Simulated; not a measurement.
# AlH− (doublet): PBE, r2SCAN, B97M-V, PBE0, B3LYP, wB97M-V, B2PLYP, RPA-PBE over vertical spin and charge gaps, aug-cc-pVDZ

Aim: run AlH− (doublet) with these functionals over vertical spin and charge gaps, and hold them against the top wave-function level at the same points.

The runs use an electronic-structure code, Gaussian basis; aug-cc-pVDZ, all electrons in the functionals, frozen cores in the correlation of double hybrids and RPA.

The runs, in order: PBE, r2SCAN, B97M-V, PBE0, B3LYP, wB97M-V, B2PLYP, RPA-PBE, at charge -1, doublet; charge -1, quartet; charge 0, singlet; charge 0, triplet (not every functional at every point).

16 further runs of the same task are left out: 3 for a known fault of the program, 4 that didn't finish, 9 set aside as unsound or not needed.

**1. What is computed**

The geometry is a PBE0/def2-TZVPD stationary point (not a proven minimum).

2 atoms, charge -1, spin multiplicity 2.

Atoms are counted from 1 here; the program's logs count them from 0.

Bond lengths: Al1–H2 1.706 Å.

No dispersion term is added; B97M-V, wB97M-V hold VV10 nonlocal correlation. B3LYP takes the VWN-RPA correlation.

The geometry shown and the zero of energy belong to the point charge -1, doublet. The yardstick, FCI, and other wave-function levels (R restricted, U unrestricted, valence and pair active spaces) come from earlier runs.

**2. PBE, charge -1, doublet**

in.yaml

```yaml
crystal:
  periodic: [false, false, false]
  atoms:
    - {symbol: Al, position_ang: [0.000000, 0.000000, 0.000000]}
    - {symbol: H, position_ang: [0.000000, 0.000000, 1.706067]}
basis:
  gaussian: {orbitals: aug-cc-pVDZ}
total_charge: -1
magnetization: {spin_polarized: true, initial_magnetization: 1}
hamiltonian: {xc: {name: PBE}}
output: {orbitals: {seedname: orbitals}}
```

The run is started by

```sh
> dft run in.yaml --threads 1 --pin off --events-out ev --progress --plain --max-ram 2393MiB
```

Output, shortened:

```text
Functional definition: PBE
  name "PBE"
  cite "Perdew, Burke & Ernzerhof, Phys. Rev. Lett. 77, 3865 (1996) doi:10.1103/PhysRevLett.77.3865"
  parent pbe
[...]
386 factors; their error is unknown
[...]
mean field -6608.13183504 eV, -242.8443657851 hartree, gradient 1.6e-5 eV, S^2 0.754272; 9 other end points of the search recorded, 0 dependent functions left out
reference -6608.13187235 eV, -242.8443671562 hartree; 8, 7 occupied and 28, 29 virtual orbitals, 386 factors
Total energy: -6608.13187235 eV, -242.8443671562 hartree
```

Run time: 6.5 s. Hardware: 1 thread of Intel Xeon at 2.50GHz, shared host.

From the report: ⟨S²⟩ of the determinant 0.754 (pure doublet: 0.75).

**3. PBE, charge -1, quartet**

Changes to in.yaml since step 2:

```diff
@@ -8,3 +8,3 @@
 total_charge: -1
-magnetization: {spin_polarized: true, initial_magnetization: 1}
+magnetization: {spin_polarized: true, initial_magnetization: 3}
 hamiltonian: {xc: {name: PBE}}
```

The command is unchanged.

Output, shortened:

```text
Functional definition: PBE
  name "PBE"
  cite "Perdew, Burke & Ernzerhof, Phys. Rev. Lett. 77, 3865 (1996) doi:10.1103/PhysRevLett.77.3865"
  parent pbe
[...]
386 factors; their error is unknown
[...]
mean field -6606.89300482 eV, -242.7988396142 hartree, gradient 2.7e-6 eV, S^2 3.750920; 3 other end points of the search recorded, 0 dependent functions left out
reference -6606.89304345 eV, -242.7988410339 hartree; 9, 6 occupied and 27, 30 virtual orbitals, 386 factors
Total energy: -6606.89304345 eV, -242.7988410339 hartree
```

It took 3.7 s on 1 thread of Intel Xeon at 2.50GHz, shared host.

From the report: ⟨S²⟩ of the determinant 3.751 (pure quartet: 3.75).

From charge -1, doublet: +119.5 kJ/mol.

**4. PBE, charge 0, singlet**

Changes to in.yaml since step 3:

```diff
@@ -7,4 +7,3 @@
   gaussian: {orbitals: aug-cc-pVDZ}
-total_charge: -1
-magnetization: {spin_polarized: true, initial_magnetization: 3}
+magnetization: {spin_polarized: true, initial_magnetization: 0}
 hamiltonian: {xc: {name: PBE}}
```

Launched as before.

Output, shortened:

```text
Functional definition: PBE
  name "PBE"
  cite "Perdew, Burke & Ernzerhof, Phys. Rev. Lett. 77, 3865 (1996) doi:10.1103/PhysRevLett.77.3865"
  parent pbe
[...]
386 factors; their error is unknown
[...]
mean field -6607.75248532 eV, -242.8304249400 hartree, gradient 1.6e-5 eV, S^2 0.000000; 1 other end points of the search recorded, 0 dependent functions left out
reference -6607.75252636 eV, -242.8304264483 hartree; 7, 7 occupied and 29, 29 virtual orbitals, 386 factors
Total energy: -6607.75252636 eV, -242.8304264483 hartree
```

It took 2 s on 1 thread of Intel Xeon at 2.50GHz, shared host.

From the report: ⟨S²⟩ of the determinant 0.000 (pure singlet: 0.00).

From charge -1, doublet: +36.6 kJ/mol.

**5. PBE, charge 0, triplet**

Changes to in.yaml since step 4:

```diff
@@ -7,3 +7,3 @@
   gaussian: {orbitals: aug-cc-pVDZ}
-magnetization: {spin_polarized: true, initial_magnetization: 0}
+magnetization: {spin_polarized: true, initial_magnetization: 2}
 hamiltonian: {xc: {name: PBE}}
```

Launched as before.

Output, shortened:

```text
Functional definition: PBE
  name "PBE"
  cite "Perdew, Burke & Ernzerhof, Phys. Rev. Lett. 77, 3865 (1996) doi:10.1103/PhysRevLett.77.3865"
  parent pbe
[...]
386 factors; their error is unknown
[...]
mean field -6606.04774251 eV, -242.7677767973 hartree, gradient 2.4e-5 eV, S^2 2.003005; 3 other end points of the search recorded, 0 dependent functions left out
reference -6606.04780842 eV, -242.7677792195 hartree; 8, 6 occupied and 28, 30 virtual orbitals, 386 factors
Total energy: -6606.04780842 eV, -242.7677792195 hartree
```

Run time: 1.8 s. Hardware: 1 thread of Intel Xeon at 2.50GHz, shared host.

From the report: ⟨S²⟩ of the determinant 2.003 (pure triplet: 2.00).

From charge -1, doublet: +201.1 kJ/mol.

**6. r2SCAN, charge -1, doublet**

in.yaml

```yaml
crystal:
  periodic: [false, false, false]
  atoms:
    - {symbol: Al, position_ang: [0.000000, 0.000000, 0.000000]}
    - {symbol: H, position_ang: [0.000000, 0.000000, 1.706067]}
basis:
  gaussian: {orbitals: aug-cc-pVDZ}
total_charge: -1
magnetization: {spin_polarized: true, initial_magnetization: 1}
hamiltonian: {xc: {name: r2SCAN}}
output: {forces: true}
```

The command is unchanged.

Output, shortened:

```text
Functional definition: r2SCAN
  name "r2SCAN"
  cite "Furness, Kaplan, Ning, Perdew & Sun, J. Phys. Chem. Lett. 11, 8208 (2020) doi:10.1021/acs.jpclett.0c02405"
  cite "Furness, Kaplan, Ning, Perdew & Sun, J. Phys. Chem. Lett. 11, 9248 (2020) doi:10.1021/acs.jpclett.0c03077"
  parent r2scan
[...]
386 factors; their error is unknown
[...]
mean field -6611.04808613 eV, -242.9515360359 hartree, gradient 3.1e-6 eV, S^2 0.759486; 9 other end points of the search recorded, 0 dependent functions left out
[...]
reference -6611.04817253 eV, -242.9515392112 hartree; 8, 7 occupied and 28, 29 virtual orbitals, 386 factors
Total energy: -6611.04817253 eV, -242.9515392112 hartree
Atom 0 at     0.000000     0.000000     0.000000 Å, force    -0.000000    -0.000000    -0.010075 eV/Å
Atom 1 at     0.000000     0.000000     1.706067 Å, force     0.000000     0.000000     0.010075 eV/Å
Dipole moment:    -0.000000    -0.000000     0.098119 e Å
```

Run time: 11 s. Hardware: 1 thread of Intel Xeon at 2.50GHz, shared host.

From the report: ⟨S²⟩ of the determinant 0.759 (pure doublet: 0.75).

**7. r2SCAN, charge -1, quartet**

Changes to in.yaml since step 6:

```diff
@@ -8,4 +8,3 @@
 total_charge: -1
-magnetization: {spin_polarized: true, initial_magnetization: 1}
+magnetization: {spin_polarized: true, initial_magnetization: 3}
 hamiltonian: {xc: {name: r2SCAN}}
-output: {forces: true}
```

Same command.

Output, shortened:

```text
Functional definition: r2SCAN
  name "r2SCAN"
  cite "Furness, Kaplan, Ning, Perdew & Sun, J. Phys. Chem. Lett. 11, 8208 (2020) doi:10.1021/acs.jpclett.0c02405"
  cite "Furness, Kaplan, Ning, Perdew & Sun, J. Phys. Chem. Lett. 11, 9248 (2020) doi:10.1021/acs.jpclett.0c03077"
  parent r2scan
[...]
386 factors; their error is unknown
[...]
mean field -6609.99063411 eV, -242.9126753911 hartree, gradient 6.0e-5 eV, S^2 3.751808; 0 other end points of the search recorded, 0 dependent functions left out
reference -6609.99070752 eV, -242.9126780886 hartree; 9, 6 occupied and 27, 30 virtual orbitals, 386 factors
Total energy: -6609.99070752 eV, -242.9126780886 hartree
```

Run time: 3.2 s. Hardware: 1 thread of Intel Xeon at 2.50GHz, shared host.

From the report: ⟨S²⟩ of the determinant 3.752 (pure quartet: 3.75).

From charge -1, doublet: +102.0 kJ/mol.

**8. r2SCAN, charge 0, singlet**

Changes to in.yaml since step 7:

```diff
@@ -7,4 +7,4 @@
   gaussian: {orbitals: aug-cc-pVDZ}
-total_charge: -1
-magnetization: {spin_polarized: true, initial_magnetization: 3}
+magnetization: {spin_polarized: true, initial_magnetization: 0}
 hamiltonian: {xc: {name: r2SCAN}}
+output: {forces: true}
```

Launched as before.

Output, shortened:

```text
Functional definition: r2SCAN
  name "r2SCAN"
  cite "Furness, Kaplan, Ning, Perdew & Sun, J. Phys. Chem. Lett. 11, 8208 (2020) doi:10.1021/acs.jpclett.0c02405"
  cite "Furness, Kaplan, Ning, Perdew & Sun, J. Phys. Chem. Lett. 11, 9248 (2020) doi:10.1021/acs.jpclett.0c03077"
  parent r2scan
[...]
386 factors; their error is unknown
[...]
mean field -6610.60985324 eV, -242.9354312744 hartree, gradient 1.2e-5 eV, S^2 0.000000; 1 other end points of the search recorded, 0 dependent functions left out
[...]
reference -6610.60986813 eV, -242.9354318215 hartree; 7, 7 occupied and 29, 29 virtual orbitals, 386 factors
Total energy: -6610.60986813 eV, -242.9354318215 hartree
Atom 0 at     0.000000     0.000000     0.000000 Å, force    -0.000000     0.000000     0.263360 eV/Å
Atom 1 at     0.000000     0.000000     1.706067 Å, force     0.000000    -0.000000    -0.263360 eV/Å
Dipole moment:    -0.000000    -0.000000    -0.038313 e Å
```

Run time: 6 s. Hardware: 1 thread of Intel Xeon at 2.50GHz, shared host.

From the report: ⟨S²⟩ of the determinant 0.000 (pure singlet: 0.00).

From charge -1, doublet: +42.3 kJ/mol.

**9. r2SCAN, charge 0, triplet**

Changes to in.yaml since step 8:

```diff
@@ -7,3 +7,3 @@
   gaussian: {orbitals: aug-cc-pVDZ}
-magnetization: {spin_polarized: true, initial_magnetization: 0}
+magnetization: {spin_polarized: true, initial_magnetization: 2}
 hamiltonian: {xc: {name: r2SCAN}}
```

Same command.

Output, shortened:

```text
Functional definition: r2SCAN
  name "r2SCAN"
  cite "Furness, Kaplan, Ning, Perdew & Sun, J. Phys. Chem. Lett. 11, 8208 (2020) doi:10.1021/acs.jpclett.0c02405"
  cite "Furness, Kaplan, Ning, Perdew & Sun, J. Phys. Chem. Lett. 11, 9248 (2020) doi:10.1021/acs.jpclett.0c03077"
  parent r2scan
[...]
386 factors; their error is unknown
[...]
mean field -6609.09704159 eV, -242.8798364717 hartree, gradient 1.7e-5 eV, S^2 2.006554; 3 other end points of the search recorded, 0 dependent functions left out
[...]
reference -6609.09706232 eV, -242.8798372335 hartree; 8, 6 occupied and 28, 30 virtual orbitals, 386 factors
Total energy: -6609.09706232 eV, -242.8798372335 hartree
Atom 0 at     0.000000     0.000000     0.000000 Å, force    -0.000000    -0.000000     0.835836 eV/Å
Atom 1 at     0.000000     0.000000     1.706067 Å, force    -0.000000     0.000000    -0.835836 eV/Å
Dipole moment:    -0.000000    -0.000000    -0.143990 e Å
```

Run time: 3.5 s. Hardware: 1 thread of Intel Xeon at 2.50GHz, shared host.

From the report: ⟨S²⟩ of the determinant 2.007 (pure triplet: 2.00).

From charge -1, doublet: +188.3 kJ/mol.

**10. B97M-V, charge -1, doublet**

in.yaml

```yaml
crystal:
  periodic: [false, false, false]
  atoms:
    - {symbol: Al, position_ang: [0.000000, 0.000000, 0.000000]}
    - {symbol: H, position_ang: [0.000000, 0.000000, 1.706067]}
basis:
  gaussian: {orbitals: aug-cc-pVDZ}
total_charge: -1
magnetization: {spin_polarized: true, initial_magnetization: 1}
hamiltonian: {xc: {name: B97M-V}}
```

The command is unchanged.

Output, shortened:

```text
Functional definition: B97M-V
  name "B97M-V"
  cite "Mardirossian & Head-Gordon, J. Chem. Phys. 142, 074111 (2015) doi:10.1063/1.4907719"
  cite "Becke, J. Chem. Phys. 107, 8554 (1997) doi:10.1063/1.475007"
  cite "Vydrov & Van Voorhis, J. Chem. Phys. 133, 244103 (2010) doi:10.1063/1.3521275"
  # Of w^i u^j: cxij and so on, Table III.
[...]
  gx(w, u) = cx00 + cx01*u + cx02*u^2 + (cx10 + cx11*u)*w
[...]
  gos(w, u) = cos00 + cos01*u + cos03*u^3 + cos10*w + cos32*w^3*u^2
[...]
      + integral(e_c_pw_mod_opposite_spin*gos(b97_w_opposite, b97_u_opposite)) + vv10(b, c)
386 factors; their error is unknown
[...]
mean field -6610.45397412 eV, -242.9297028222 hartree, gradient 2.6e-5 eV, S^2 0.753890; 9 other end points of the search recorded, 0 dependent functions left out
reference -6610.45403629 eV, -242.9297051068 hartree; 8, 7 occupied and 28, 29 virtual orbitals, 386 factors
Total energy: -6610.45403629 eV, -242.9297051068 hartree
```

Wall time 22 s (1 thread of Intel Xeon at 2.50GHz, shared host).

From the report: ⟨S²⟩ of the determinant 0.754 (pure doublet: 0.75).

**11. B97M-V, charge 0, triplet**

Changes to in.yaml since step 10:

```diff
@@ -7,4 +7,3 @@
   gaussian: {orbitals: aug-cc-pVDZ}
-total_charge: -1
-magnetization: {spin_polarized: true, initial_magnetization: 1}
+magnetization: {spin_polarized: true, initial_magnetization: 2}
 hamiltonian: {xc: {name: B97M-V}}
```

The command is unchanged.

Output, shortened:

```text
Functional definition: B97M-V
  name "B97M-V"
  cite "Mardirossian & Head-Gordon, J. Chem. Phys. 142, 074111 (2015) doi:10.1063/1.4907719"
  cite "Becke, J. Chem. Phys. 107, 8554 (1997) doi:10.1063/1.475007"
  cite "Vydrov & Van Voorhis, J. Chem. Phys. 133, 244103 (2010) doi:10.1063/1.3521275"
  # Of w^i u^j: cxij and so on, Table III.
[...]
  gx(w, u) = cx00 + cx01*u + cx02*u^2 + (cx10 + cx11*u)*w
[...]
  gos(w, u) = cos00 + cos01*u + cos03*u^3 + cos10*w + cos32*w^3*u^2
[...]
      + integral(e_c_pw_mod_opposite_spin*gos(b97_w_opposite, b97_u_opposite)) + vv10(b, c)
386 factors; their error is unknown
[...]
mean field -6608.16608960 eV, -242.8456246170 hartree, gradient 2.8e-5 eV, S^2 2.001735; 1 other end points of the search recorded, 0 dependent functions left out
reference -6608.16619545 eV, -242.8456285069 hartree; 8, 6 occupied and 28, 30 virtual orbitals, 386 factors
Total energy: -6608.16619545 eV, -242.8456285069 hartree
```

Run time: 5 s. Hardware: 1 thread of Intel Xeon at 2.50GHz, shared host.

From the report: ⟨S²⟩ of the determinant 2.002 (pure triplet: 2.00).

From charge -1, doublet: +220.7 kJ/mol.

**12. PBE0, charge -1, doublet**

in.yaml

```yaml
crystal:
  periodic: [false, false, false]
  atoms:
    - {symbol: Al, position_ang: [0.000000, 0.000000, 0.000000]}
    - {symbol: H, position_ang: [0.000000, 0.000000, 1.706067]}
basis:
  gaussian: {orbitals: aug-cc-pVDZ}
total_charge: -1
magnetization: {spin_polarized: true, initial_magnetization: 1}
hamiltonian: {xc: {name: PBE0}}
output: {forces: true, orbitals: {seedname: orbitals}}
```

Launched as before.

Output, shortened:

```text
Functional definition: PBE0
  name "PBE0"
  cite "Adamo & Barone, J. Chem. Phys. 110, 6158 (1999) doi:10.1063/1.478522"
  cite "Perdew, Burke & Ernzerhof, Phys. Rev. Lett. 77, 3865 (1996) doi:10.1103/PhysRevLett.77.3865"
  parent pbe
[...]
356 factors; integrals over basis functions are off by at most 5.8e-4 eV
[...]
mean field -6608.75628076 eV, -242.8673137420 hartree, gradient 2.1e-5 eV, S^2 0.756425; 5 other end points of the search recorded, 0 dependent functions left out
[...]
reference -6608.75631013 eV, -242.8673148215 hartree; 8, 7 occupied and 28, 29 virtual orbitals, 356 factors
Total energy: -6608.75631013 eV, -242.8673148215 hartree
Atom 0 at     0.000000     0.000000     0.000000 Å, force    -0.000000    -0.000000    -0.040664 eV/Å
Atom 1 at     0.000000     0.000000     1.706067 Å, force     0.000000     0.000000     0.040664 eV/Å
Dipole moment:     0.000000    -0.000000     0.084203 e Å
```

Wall time 4.9 s (1 thread of Intel Xeon at 2.50GHz, shared host).

From the report: ⟨S²⟩ of the determinant 0.756 (pure doublet: 0.75).

**13. PBE0, charge -1, quartet**

Changes to in.yaml since step 12:

```diff
@@ -8,4 +8,4 @@
 total_charge: -1
-magnetization: {spin_polarized: true, initial_magnetization: 1}
+magnetization: {spin_polarized: true, initial_magnetization: 3}
 hamiltonian: {xc: {name: PBE0}}
-output: {forces: true, orbitals: {seedname: orbitals}}
+output: {orbitals: {seedname: orbitals}}
```

The command is unchanged.

Output, shortened:

```text
Functional definition: PBE0
  name "PBE0"
  cite "Adamo & Barone, J. Chem. Phys. 110, 6158 (1999) doi:10.1063/1.478522"
  cite "Perdew, Burke & Ernzerhof, Phys. Rev. Lett. 77, 3865 (1996) doi:10.1103/PhysRevLett.77.3865"
  parent pbe
[...]
356 factors; integrals over basis functions are off by at most 5.8e-4 eV
[...]
mean field -6607.53848654 eV, -242.8225606298 hartree, gradient 9.2e-6 eV, S^2 3.751566; 0 other end points of the search recorded, 0 dependent functions left out
reference -6607.53851744 eV, -242.8225617654 hartree; 9, 6 occupied and 27, 30 virtual orbitals, 356 factors
Total energy: -6607.53851744 eV, -242.8225617654 hartree
```

It took 2.2 s on 1 thread of Intel Xeon at 2.50GHz, shared host.

From the report: ⟨S²⟩ of the determinant 3.752 (pure quartet: 3.75).

From charge -1, doublet: +117.5 kJ/mol.

(Continued in part 2 of 3.)
